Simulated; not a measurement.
In r²SCAN (plane waves, PAW), SnSe2 in the CdI2 type structure (P-3m1) relaxes to a = 3.841 Å, c = 6.527 Å. Sn has 6 nearest neighbours from 2.72 Å (octahedral); Se has 3 nearest neighbours from 2.72 Å (trigonal pyramidal). Its formation energy from the elements is -425 meV/atom, with no fitted shifts.

It is gapped at this level: 1.00 eV (indirect).

Measured, for comparison: gap (eV) 0.98 [indirect; temperature not stated; as given in Joseph M. Gonzalez, Ivan I. Oleynik, Physical review. B. (2016), arXiv:1609.04381] against 1.00 (no spin–orbit coupling); c (Å) 6.140 [temperature not stated; as given in Joseph M. Gonzalez, Ivan I. Oleynik, Physical review. B. (2016), arXiv:1609.04381] against 6.527; ΔH_f (eV/atom) -0.43 [room temperature; 298 K; as given in Yubo Zhang, Daniil A. Kitchaev, Julia Yang et al., npj Computational Materials (2018), doi:10.1038/s41524-018-0065-z] against -0.43. The calculation is for a static lattice.

The cell was relaxed with r²SCAN under the symmetry of its start. A crystal of weakly bound layers computed without a dispersion correction: the cell and the soft elastic constants depend strongly on that. The references are the lowest solids computed at this level, not always the standard phases. Spin–orbit coupling is left out wherever it is not named.

Potentials: the earlier of the program's two PAW sets. The files were generated under PBE; for other functionals the program regenerates the frozen cores, and for LDA and PBEsol the local potential too.
